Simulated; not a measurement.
With DFT-PBEsol with PAW potentials, ZrRu in the CsCl type structure (Pm-3m) relaxes to a = 3.232 Å. Its formation energy from the elements is -0.63 eV/atom, with no fitted shifts.

Electronic character: metallic (no gap). Gap from PBEsol with spin–orbit coupling: none (metallic).

An equation-of-state fit gives a bulk modulus of 200 GPa. The relaxed-ion elastic constants in GPa are C11 = 351, C12 = 122, C44 = 67.7. The elastic constants imply a Debye temperature near 386 K. The highest mode at Γ lies at 189 cm⁻¹.

Measured, for comparison: ΔH_f (eV/atom) -0.71 [room temperature; 298 K; as given in Amanda Wang, Ryan Kingsbury, Matthew McDermott et al., Scientific Reports (2021), doi:10.1038/s41598-021-94550-5] against -0.63. The calculation is for a static lattice.

The workflow started from an entry of the Crystallography Open Database (COD). Whether it is the stable phase at ambient conditions was not checked. The PBEsol relaxation kept the symmetry of its start; of distortions, only those at the zone centre were tested. No spin polarisation was allowed. As this level gives no gap, shear constants depend on the k-mesh and smearing (Fermi–Dirac, 0.1 eV here). As this level gives no gap, phonon frequencies hold no LO–TO term and depend on the k-mesh and smearing (Fermi–Dirac, 0.1 eV here). The references are the lowest solids computed at this level, not always the standard phases. Scalar-relativistic: spin–orbit coupling is off unless named, which matters more the heavier the elements.

Potentials: the later of the program's two PAW sets.
